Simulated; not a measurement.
Cu (fcc (Cu type)): measured values beside static-lattice DFT from the program (plane waves, PAW), each functional on its own relaxed cell.

Basis and source of the measured values:
- a, V: static lattice; 0 K; as given in Gábor I. Csonka, John P. Perdew, Adrienn Ruzsinszky et al., Physical Review B (2009), arXiv:0903.4037
- B₀: static lattice; 0 K; 0 K value with the zero-point phonon effect removed; as given in Daniel Mejia-Rodriguez, S. B. Trickey, Physical review. B. (2018), arXiv:1807.09216
- C11, C12, C44: 0 K or low temperature; 0 K; extrapolated to 0 K; zero-point effects included; as given in Cristiano Malica, Andrea Dal Corso, Journal of Physics Condensed Matter (2021), arXiv:2109.00459

```csv
quantity,measured,LDA,PBE,PBEsol,r²SCAN
a (Å),3.595,3.518,3.628,3.563,3.579
V (Å³/atom),11.62,10.88,11.94,11.31,11.46
B₀ (GPa),144,188,141,168,163
C11 (GPa),176,232,–,210,202
C12 (GPa),125,166,–,147,144
C44 (GPa),81.8,98.9,–,93.8,91.4
```

Errors where the measurement is reduced to the static lattice: a: LDA -2.1 %, PBE 0.9 %, PBEsol -0.9 %, r²SCAN -0.4 %; V: LDA -6.3 %, PBE 2.8 %, PBEsol -2.6 %, r²SCAN -1.3 %; B₀: LDA 30.3 %, PBE -2.0 %, PBEsol 16.3 %, r²SCAN 12.7 %.

Where the basis is not the static lattice, differences also hold thermal and zero-point effects, which the calculations leave out.

All cells were relaxed under the symmetry of their starts (and spin orders); stability against distortions was not tested throughout. Rows with no word on spin ran without spin polarisation.

Potentials: the earlier of the program's two PAW sets. The files were generated under PBE; for other functionals the program regenerates the frozen cores, and for LDA and PBEsol the local potential too.

The program is a plane-wave DFT code.
